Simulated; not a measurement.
We consider chalcopyrite AgGaSe2, described by HSE06+SOC (plane waves, PAW).

Settings: plane-wave cutoff 460 eV, 6×6×6 k mesh, Fermi–Dirac smearing 0.01 eV, PAW data made under PBE.

Cell (measured lattice):

```
CELL_PARAMETERS angstrom
      2.99605    -2.99605     5.44150
     -2.99605     2.99605     5.44150
     -2.99605    -2.99605    -5.44150
ATOMIC_POSITIONS crystal
  Ga 0.50000 0.50000 0.00000
  Ga 0.25000 0.75000 0.50000
  Ag 0.00000 0.00000 0.00000
  Ag 0.75000 0.25000 0.50000
  Se 0.87500 0.83670 0.46170
  Se 0.16330 0.62500 0.03830
  Se 0.37500 0.41330 0.53830
  Se 0.58670 0.12500 0.96170
```

Predict the band gap.


band gap: 1.52 eV (on the SCF k mesh) (direct)

Measured, for comparison: band gap 1.83 eV (temperature not stated, not corrected to a static lattice, direct or pseudo-direct at Γ; as tabulated in Ghosh et al. (2024), arXiv:2401.16805). Computed (rounded) less measured: band gap -0.31 eV.

Note: cell and atoms aren't relaxed at this level (largest force component 0.34 eV/Å, pressure 2.0 GPa).

Static lattice: no zero-point or thermal effects.
